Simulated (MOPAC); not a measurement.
Job for MOPAC: AM1 on CHN (SMILES C#N).

```
AM1 1SCF PRECISE CHARGE=0 THREADS=1
CHN

C     -0.01203093 1     0.58300668 1     3.46570393 1
N     -0.18440930 1     0.87744658 1     4.56026035 1
H      0.14834960 1     0.30848704 1     2.44415403 1
```

It printed:

```
*******************************************************************************
 **                                                                           **
 **                              MOPAC v23.2.5                                **
 **                                                                           **
 *******************************************************************************
 ** MOPAC's Digital Object Identifier: https://doi.org/10.5281/zenodo.6511958 **
 **                                                                           **
 ** Please cite the open-source release paper for use of this MOPAC version:  **
 ** J. E. Moussa and J. J. P. Stewart (2026)                                  **
 ** MOPAC: An open-source semiempirical molecular orbital program             **
 ** J. Open Source Softw., 11(119), 8025, https://doi.org/10.21105/joss.08025 **
 *******************************************************************************

                              AM1 CALCULATION RESULTS

 *******************************************************************************
 *  AM1        - The AM1 Hamiltonian to be used
 *
 *
 *
 *                 CHARGE ON SYSTEM = 0
 *
 *
 *
 *  PRECISE    - TIGHTER CRITERIA TO BE USED
 *  1SCF       - DO 1 SCF AND THEN STOP
 *  THREADS=1  - MULTI-THREADING NOT USED
 *  T=         - A TIME OF 172800.0 SECONDS REQUESTED
 *  DUMP=N     - RESTART FILE WRITTEN EVERY 7200.0 SECONDS REQUESTED
 *******************************************************************************
AM1 1SCF PRECISE CHARGE=0 THREADS=1
 CHN

   ATOM   CHEMICAL          X               Y               Z
  NUMBER   SYMBOL      (ANGSTROMS)     (ANGSTROMS)     (ANGSTROMS)

     1       C         -0.01203093  *   0.58300668  *   3.46570393  *
     2       N         -0.18440930  *   0.87744658  *   4.56026035  *
     3       H          0.14834960  *   0.30848704  *   2.44415403  *



          CARTESIAN COORDINATES

    NO.       ATOM           X           Y           Z

     1         C         -0.0120      0.5830      3.4657
     2         N         -0.1844      0.8774      4.5603
     3         H          0.1483      0.3085      2.4442

  H: (AM1): M.J.S. DEWAR ET AL, J. AM. CHEM. SOC. 107 3902-3909 (1985)
  C: (AM1): M.J.S. DEWAR ET AL, J. AM. CHEM. SOC. 107 3902-3909 (1985)
  N: (AM1): M.J.S. DEWAR ET AL, J. AM. CHEM. SOC. 107 3902-3909 (1985)

           Empirical Formula: C H N  =     3 atoms



      MOLECULAR POINT GROUP   :   C*v


      RHF CALCULATION, NO. OF DOUBLY OCCUPIED LEVELS = 5


 -------------------------------------------------------------------------------
 AM1 1SCF PRECISE CHARGE=0 THREADS=1
 CHN



     1SCF WAS SPECIFIED, SO BFGS WAS NOT USED
     SCF FIELD WAS ACHIEVED


                              AM1 CALCULATION
                                                       MOPAC v23.2.5 Linux




          FINAL HEAT OF FORMATION =         31.30776 KCAL/MOL =     130.99166 KJ/MOL


          COSMO AREA              =         61.04 SQUARE ANGSTROMS
          COSMO VOLUME            =         43.61 CUBIC ANGSTROMS

          IONIZATION POTENTIAL    =         13.827278 EV
          HOMO LUMO ENERGIES (EV) =        -13.827  1.812
          NO. OF FILLED LEVELS    =          5
          MOLECULAR WEIGHT        =         27.0256         POINT GROUP:  C*v

          MOLECULAR DIMENSIONS (Angstroms)

            Atom       Atom       Distance
            H     3    N     2     2.21638
            C     1    N     2     0.00029
            C     1    H     3     0.00000


          SCF CALCULATIONS        =          1





   ATOM   CHEMICAL          X               Y               Z
  NUMBER   SYMBOL      (ANGSTROMS)     (ANGSTROMS)     (ANGSTROMS)

     1       C         -0.01203093  *   0.58300668  *   3.46570393  *
     2       N         -0.18440930  *   0.87744658  *   4.56026035  *
     3       H          0.14834960  *   0.30848704  *   2.44415403  *

                             CARTESIAN COORDINATES

   1    C       -0.012030930     0.583006680     3.465703930
   2    N       -0.184409300     0.877446580     4.560260350
   3    H        0.148349600     0.308487040     2.444154030


           Empirical Formula: C H N  =     3 atoms



      MOLECULAR POINT GROUP   :   C*v


                  EIGENVALUES
 -36.92426 -21.31735 -13.94587 -13.82728 -13.82728   1.81152   1.81152   3.05973
   6.45596


              NET ATOMIC CHARGES AND DIPOLE CONTRIBUTIONS

  ATOM NO.   TYPE          CHARGE      No. of ELECS.   s-Pop       p-Pop
    1          C          -0.189641        4.1896     1.31698     2.87267
    2          N          -0.046761        5.0468     1.81595     3.23081
    3          H           0.236403        0.7636     0.76360
 DIPOLE           X         Y         Z       TOTAL
 POINT-CHG.     0.221    -0.378    -1.406     1.472
 HYBRID         0.132    -0.226    -0.841     0.881
 SUM            0.353    -0.604    -2.247     2.353


          ATOMIC ORBITAL ELECTRON POPULATIONS

     Atom    s        px        py        pz
    1  C   1.31698   0.94995   0.95101   0.97170
    2  N   1.81595   1.05236   1.05579   1.12266
    3  H   0.76360

 **********************
 *                    *
 * JOB ENDED NORMALLY *
 *                    *
 **********************




 == MOPAC DONE ==
```

The run finished.

Cost: roughly 0.020 core-seconds.
